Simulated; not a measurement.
**Nb: computed property card**

Nb:
```
Nb
1.0
    1.65087     2.33529     0.00000
   -1.65087     2.33529     0.00000
   -1.65049     0.00000     2.33482
Nb
1
Cartesian
  0.00000   0.00000   0.00000
```

Space group Im-3m (No. 229), bcc (W type); conventional cell a = b = c = 3.3021 Å, α = β = γ = 90.00°.

Method: plane-wave PAW r²SCAN. Geometry: relaxed at this level of theory. Other levels are named where they apply.

### Cell and energy

```json
{
  "volume_per_atom": "18.00 Å³",
  "density": "8.57 g/cm³"
}
```

### Electronic structure

```json
{
  "electronic_character": "metallic (no gap)",
  "Density of states at the Fermi level": "1.4 states/eV per atom (mean over ±0.08 eV)",
  "Gap with spin–orbit coupling": "none (metallic)"
}
```

### Mechanics

```json
{
  "Bulk modulus (Birch–Murnaghan fit)": "172 GPa",
  "Pressure derivative B′": "3.7",
  "mechanical_stability": "stable (all eigenvalues of C positive)",
  "hill_bulk_and_shear_moduli": "175 and 23.8 GPa",
  "Young's modulus": "68.4 GPa",
  "Poisson's ratio": "0.44",
  "debye_temperature_from_the_elastic_constants": "215 K"
}
```

Measured values beside these (the calculation is for a static lattice, so differences also hold thermal and zero-point effects unless the basis says static lattice):

| quantity | measured | r²SCAN | basis and source |
|---|---|---|---|
| a (Å) | 3.294 | 3.302 | static lattice; 0 K; static lattice: zero-point anharmonic expansion removed; as given in Daniel Mejia-Rodriguez, S. B. Trickey, Physical review. B. (2018), arXiv:1807.09216 |
| B₀ (GPa) | 173 | 172 | static lattice; 0 K; 0 K value with the zero-point phonon effect removed; as given in Daniel Mejia-Rodriguez, S. B. Trickey, Physical review. B. (2018), arXiv:1807.09216 |

The cell was relaxed with r²SCAN under the symmetry of its start. No spin polarisation was allowed. As this level gives no gap, shear constants depend on the k-mesh and smearing (Fermi–Dirac, 0.1 eV here). Point labels and valley counts follow the cell and symmetry of the run, lower than the named group. On the denser mesh and wider smearing of the elastic run this cell carries a stress of 0.4 GPa. Spin–orbit coupling is left out wherever it is not named.

Potentials: the later of the program's two PAW sets.
